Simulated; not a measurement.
# SiH₄ (singlet): correlated methods under varied settings at scale of all distances = 1.000

Aim: run SiH₄ (singlet) at one geometry under a spread of methods and options, and see what each costs and gives.

Computed with an electronic-structure code, Gaussian basis. Level: the settings change from run to run.

17 further runs of the same task are left out: 1 for a known fault of the program, 12 that didn't finish, 4 set aside as unsound or not needed.

**1. What is computed**

The geometry derives from a PBE0/def2-TZVP stationary point (not a proven minimum). All distances are scaled together.

5 atoms, charge 0, spin multiplicity 1.

Atoms are counted from 1 here; the program's logs count them from 0.

Bond lengths: Si1–H2 1.485 Å, Si1–H3 1.485 Å, Si1–H4 1.485 Å, Si1–H5 1.485 Å. Angles: H2–Si1–H3 109.5°, H2–Si1–H4 109.5°, H2–Si1–H5 109.5°, H3–Si1–H4 109.5°, H3–Si1–H5 109.5°, H4–Si1–H5 109.5°.

Geometry (Å):

```
Si    0.0000    0.0000    0.0000
H     0.8558    0.8587    0.8568
H    -0.8596   -0.8544    0.8574
H    -0.8547    0.8555   -0.8611
H     0.8584   -0.8599   -0.8531
```

**2. BCCD(T)/6-31++G****

Contents of in.yaml:

```yaml
crystal:
  periodic: [false, false, false]
  atoms:
    - {symbol: Si, position_ang: [0.000000, 0.000000, 0.000000]}
    - {symbol: H, position_ang: [0.855850, 0.858745, 0.856831]}
    - {symbol: H, position_ang: [-0.859551, -0.854424, 0.857445]}
    - {symbol: H, position_ang: [-0.854730, 0.855535, -0.861149]}
    - {symbol: H, position_ang: [0.858431, -0.859856, -0.853127]}
basis:
  gaussian: {orbitals: "6-31++G**"}
magnetization: {spin_polarized: false}
hamiltonian: {xc: {name: r2SCAN}}
correlation: {method: bccd_t, electrons: outside_noble_gas}
```

Command:

```sh
> dft run in.yaml --threads 1 --pin off --events-out ev --progress --plain --max-ram 2393MiB
```

What it wrote:

```text
Functional definition: r2SCAN
  name "r2SCAN"
  cite "Furness, Kaplan, Ning, Perdew & Sun, J. Phys. Chem. Lett. 11, 8208 (2020) doi:10.1021/acs.jpclett.0c02405"
  cite "Furness, Kaplan, Ning, Perdew & Sun, J. Phys. Chem. Lett. 11, 9248 (2020) doi:10.1021/acs.jpclett.0c03077"
  parent r2scan
  parameter k0 = 0.174
  parameter k1 = 0.065
  parameter a1 = 4.9479
  exchange = r2scan_x(k0 = k0, k1 = k1, a1 = a1)
  correlation = r2scan_c
417 factors; integrals over basis functions are off by at most 9.2e-4 eV
mean field evaluation 1: about -7940.4526 eV, gradient 1.2e1 eV
mean field evaluation 2: about -7940.4503 eV, gradient 1.2e1 eV
mean field evaluation 4: about -7941.0616 eV, gradient 1.4e0 eV
mean field evaluation 8: about -7941.0675 eV, gradient 3.4e-4 eV
mean field -7941.06752868 eV, -291.8288490303 hartree, gradient 3.0e-6 eV, S^2 0.000000; 0 other end points of the search recorded, 0 dependent functions left out
5 core orbitals not correlated: weight in the atoms' cores, before any rotation towards them, 1.000 or more for the frozen orbitals, at most 0.000 for the correlated occupied ones
reference -7924.60499896 eV, -291.2238622216 hartree; 4, 4 occupied and 38, 38 virtual orbitals, 417 factors
second order -3.08693290 eV of doubles, -0.12773064 eV of singles
cycle   1  -3.69618105 eV  change   -4.8e-1 eV  update   4.6e-2
cycle   2  -3.85641735 eV  change   -1.6e-1 eV  update   1.4e-2
cycle   3  -3.86464502 eV  change   -8.2e-3 eV  update   2.5e-3
cycle   4  -3.86466978 eV  change   -2.5e-5 eV  update   6.6e-4
cycle   5  -3.86461011 eV  change    6.0e-5 eV  update   1.8e-4
cycle   6  -3.86465825 eV  change   -4.8e-5 eV  update   5.9e-5
cycle   7  -3.86467752 eV  change   -1.9e-5 eV  update   1.4e-5
cycle   8  -3.86467840 eV  change   -8.8e-7 eV  update   2.9e-6
perturbative correction -0.06128678 eV, -0.0022522478 hartree
Total energy: -7928.53096415 eV, -291.3681387811 hartree
```

Wall time 1.7 s (1 thread of Intel Xeon Platinum 8488C, shared host).

From the report: correlation -3.9260 eV; largest double amplitude 0.03.

**3. CCSD on UHF/def2-TZVP**

Edit in.yaml of step 2 so:

```diff
@@ -9,5 +9,4 @@
 basis:
-  gaussian: {orbitals: "6-31++G**"}
-magnetization: {spin_polarized: false}
-hamiltonian: {xc: {name: r2SCAN}}
-correlation: {method: bccd_t, electrons: outside_noble_gas}
+  gaussian: {orbitals: def2-TZVP}
+magnetization: {spin_polarized: true, initial_magnetization: 0}
+correlation: {method: ccsd, electrons: outside_noble_gas}
```

Same command.

What it wrote (excerpt; [...] marks lines left out):

```text
Functional definition: HF
  name "HF"
  cite "Fock, Z. Phys. 61, 126 (1930) doi:10.1007/BF01340294"
  parent pbe
[...]
414 factors; integrals over basis functions are off by at most 8.7e-4 eV
[...]
mean field -7925.52838172 eV, -291.2577959122 hartree, gradient 3.8e-6 eV, S^2 0.000000; 0 other end points of the search recorded, 0 dependent functions left out
5 core orbitals not correlated: weight in the atoms' cores, before any rotation towards them, 1.000 or more for the frozen orbitals, at most 0.000 for the correlated occupied ones
reference -7925.52838172 eV, -291.2577959122 hartree; 4, 4 occupied and 52, 52 virtual orbitals, 414 factors
second order -3.56226879 eV of doubles, -0.00000000 eV of singles
cycle   1  -4.19087660 eV  change   -6.3e-1 eV  update   5.6e-2
[...]
cycle   8  -4.41873841 eV  change   -1.9e-7 eV  update   3.2e-6
Total energy: -7929.94712013 eV, -291.4201815537 hartree
```

Run time: 1.2 s. Hardware: 1 thread of Intel Xeon Platinum 8488C, shared host.

From the report: ⟨S²⟩ of the determinant 0.000 (pure singlet: 0.00); correlation -4.4187 eV; T1 0.012; largest double amplitude 0.03.

**4. MRCISD+Q(relaxed)(2,4)/cc-pVDZ**

Edit in.yaml of step 3 so:

```diff
@@ -9,4 +9,4 @@
 basis:
-  gaussian: {orbitals: def2-TZVP}
-magnetization: {spin_polarized: true, initial_magnetization: 0}
-correlation: {method: ccsd, electrons: outside_noble_gas}
+  gaussian: {orbitals: cc-pVDZ}
+correlation: {method: fic_mrcisd_q_relaxed, electrons: outside_noble_gas, active_space: {window: {electrons: 2, orbitals: 4}}}
+scf: {lower_state_search: off}
```

The command is unchanged.

What it wrote (excerpt; [...] marks lines left out):

```text
Functional definition: HF
  name "HF"
  cite "Fock, Z. Phys. 61, 126 (1930) doi:10.1007/BF01340294"
  parent pbe
[...]
353 factors; integrals over basis functions are off by at most 1.0e-3 eV
[...]
mean field -7925.12316109 eV, -291.2429043285 hartree, gradient 4.0e-7 eV, S^2 0.000000; 0 other end points of the search recorded, 0 dependent functions left out
reference -7925.12316109 eV, -291.2429043285 hartree; 9, 9 occupied and 29, 29 virtual orbitals, 353 factors
state -7925.77302123 eV, -291.2667862483 hartree
contracted CI cycle   1: correlation 0.00000000 eV, 0.0000000000 hartree, residual 1.39e1 eV
contracted CI cycle   2: correlation -3.12651458 eV, -0.1148972917 hartree, residual 2.47e0 eV
contracted CI cycle   3: correlation -3.23210544 eV, -0.1187776841 hartree, residual 8.48e-1 eV
contracted CI cycle   4: correlation -3.24479197 eV, -0.1192439054 hartree, residual 3.42e-1 eV
contracted CI cycle   5: correlation -3.24686418 eV, -0.1193200580 hartree, residual 1.37e-1 eV
contracted CI cycle   6: correlation -3.24724396 eV, -0.1193340144 hartree, residual 5.41e-2 eV
contracted CI cycle   7: correlation -3.24730468 eV, -0.1193362457 hartree, residual 2.17e-2 eV
contracted CI cycle   8: correlation -3.24731346 eV, -0.1193365686 hartree, residual 7.48e-3 eV
contracted CI cycle   9: correlation -3.24731441 eV, -0.1193366035 hartree, residual 2.55e-3 eV
contracted CI cycle  10: correlation -3.24731451 eV, -0.1193366071 hartree, residual 7.80e-4 eV
state -7925.77302123 eV, -291.2667862483 hartree; corrected -7929.23337446 eV, -291.3939518839 hartree
Total energy: -7929.23337446 eV, -291.3939518839 hartree
Checks for a lower state left out: stability, starts, cluster_reference, orbital_swaps, neighbouring_geometries, increment
```

Wall time 0.69 s (1 thread of Intel Xeon Platinum 8488C, shared host).

From the report: 10 determinants; active occupations 1.97, 0.02, 0.01, 0.01.

**5. NEVPT4(SD)(8,7)/6-31G**

Edit in.yaml of step 4 so:

```diff
@@ -9,4 +9,4 @@
 basis:
-  gaussian: {orbitals: cc-pVDZ}
-correlation: {method: fic_mrcisd_q_relaxed, electrons: outside_noble_gas, active_space: {window: {electrons: 2, orbitals: 4}}}
-scf: {lower_state_search: off}
+  gaussian: {orbitals: 6-31G}
+correlation: {method: fic_nevpt4_sd, electrons: valence, active_space: {window: {electrons: 8, orbitals: 7}}}
+accuracy: high
```

Same command.

What it wrote:

```text
Functional definition: HF
  name "HF"
  cite "Fock, Z. Phys. 61, 126 (1930) doi:10.1007/BF01340294"
  parent pbe
  exchange = exact_x
  correlation = 0
483 factors; integrals over basis functions are off by at most 3.2e-9 eV
mean field evaluation 1: about -7922.9402 eV, gradient 7.3e0 eV
mean field evaluation 2: about -7922.9435 eV, gradient 7.3e0 eV
mean field evaluation 4: about -7923.2439 eV, gradient 1.8e-1 eV
mean field evaluation 8: about -7923.2442 eV, gradient 2.8e-4 eV
mean field -7923.24422827 eV, -291.1738548212 hartree, gradient 5.5e-9 eV, S^2 0.000000; 0 other end points of the search recorded, 0 dependent functions left out
reference -7923.24422827 eV, -291.1738548212 hartree; 9, 9 occupied and 12, 12 virtual orbitals, 483 factors
state -7924.53118291 eV, -291.2211495317 hartree
state -7924.53118291 eV, -291.2211495317 hartree; corrected -7925.50833072 eV, -291.2570590515 hartree
Total energy: -7925.50833072 eV, -291.2570590515 hartree
```

It took 2.5 s on 1 thread of Intel Xeon Platinum 8488C, shared host.

From the report: 625 determinants; active occupations 2.00, 1.98, 1.97, 1.97, 0.03, 0.02, 0.02.

**6. CCSDTQ/STO-3G**

Edit in.yaml of step 5 so:

```diff
@@ -9,4 +9,6 @@
 basis:
-  gaussian: {orbitals: 6-31G}
-correlation: {method: fic_nevpt4_sd, electrons: valence, active_space: {window: {electrons: 8, orbitals: 7}}}
-accuracy: high
+  gaussian: {orbitals: STO-3G}
+magnetization: {spin_polarized: true, initial_magnetization: 0}
+hamiltonian: {xc: {name: PBE0}}
+correlation: {method: ccsdtq, electrons: outside_noble_gas}
+output: {forces: true}
```

Same command.

What it wrote (excerpt; [...] marks lines left out):

```text
Functional definition: PBE0
  name "PBE0"
  cite "Adamo & Barone, J. Chem. Phys. 110, 6158 (1999) doi:10.1063/1.478522"
  cite "Perdew, Burke & Ernzerhof, Phys. Rev. Lett. 77, 3865 (1996) doi:10.1103/PhysRevLett.77.3865"
  parent pbe
[...]
204 factors; integrals over basis functions are off by at most 2.2e-8 eV
[...]
mean field -7847.50439819 eV, -288.3904674039 hartree, gradient 2.6e-8 eV, S^2 0.000000; 0 other end points of the search recorded, 0 dependent functions left out
5 core orbitals not correlated: weight in the atoms' cores, before any rotation towards them, 0.999 or more for the frozen orbitals, at most 0.000 for the correlated occupied ones
reference -7834.28341776 eV, -287.9046053348 hartree; 4, 4 occupied and 4, 4 virtual orbitals, 204 factors
second order -1.29094078 eV of doubles, -0.05841235 eV of singles
cycle   1  -1.75609892 eV  change   -4.1e-1 eV  update   5.3e-2
[...]
cycle   9  -2.00022269 eV  change   -7.2e-7 eV  update   3.4e-7
[...]
Total energy: -7836.28364046 eV, -287.9781121629 hartree
Atom 0 at     0.000000     0.000000     0.000000 Å, force     0.000000    -0.000000    -0.000004 eV/Å
Atom 1 at     0.855850     0.858745     0.856831 Å, force    -0.521636    -0.523400    -0.522234 eV/Å
Atom 2 at    -0.859551    -0.854424     0.857445 Å, force     0.523892     0.520767    -0.522608 eV/Å
Atom 3 at    -0.854730     0.855535    -0.861149 Å, force     0.520956    -0.521447     0.524868 eV/Å
Atom 4 at     0.858431    -0.859856    -0.853127 Å, force    -0.523212     0.524080     0.519978 eV/Å
Dipole moment:     0.000000    -0.000000    -0.000000 e Å
```

It took 33 s on 1 thread of Intel Xeon Platinum 8488C, shared host.

From the report: ⟨S²⟩ of the determinant 0.000 (pure singlet: 0.00); correlation -2.0002 eV; T1 0.009; largest double amplitude 0.07. The orbitals are Kohn-Sham ones, so correlation energy and T1 don't compare with those on Hartree-Fock orbitals.

**7. All runs side by side**

Where basis and cores are those of an earlier RCCSDT(Q)/cc-pVDZ run (-7929.2183 eV), and the state is the same kind, the miss against it is given.

```
                                 level         correlated  functions  energy (eV)  from RCCSDT(Q) (meV)    time
BCCD(T)/6-31++G** (on r2SCAN orbitals)  outside noble gas         47   -7928.5310                         1.7 s
                 CCSD on UHF/def2-TZVP  outside noble gas         61   -7929.9471                         1.2 s
        MRCISD+Q(relaxed)(2,4)/cc-pVDZ  outside noble gas         38   -7929.2334                 -15.1  0.69 s
                 NEVPT4(SD)(8,7)/6-31G            valence         21   -7925.5083                         2.5 s
      CCSDTQ/STO-3G (on PBE0 orbitals)  outside noble gas         13   -7836.2836                          33 s
```

**8. What came out**

```
quantity                                   value
    runs                                       5
quickest  MRCISD+Q(relaxed)(2,4)/cc-pVDZ, 0.69 s
 slowest  CCSDTQ/STO-3G (on PBE0 orbitals), 33 s
```

**Reading.** Total energies in different bases, with other cores or another treatment of relativity can't be set against each other. CCSDTQ/STO-3G (on PBE0 orbitals) took 48 times as long as MRCISD+Q(relaxed)(2,4)/cc-pVDZ; the jobs differ in more than the method.
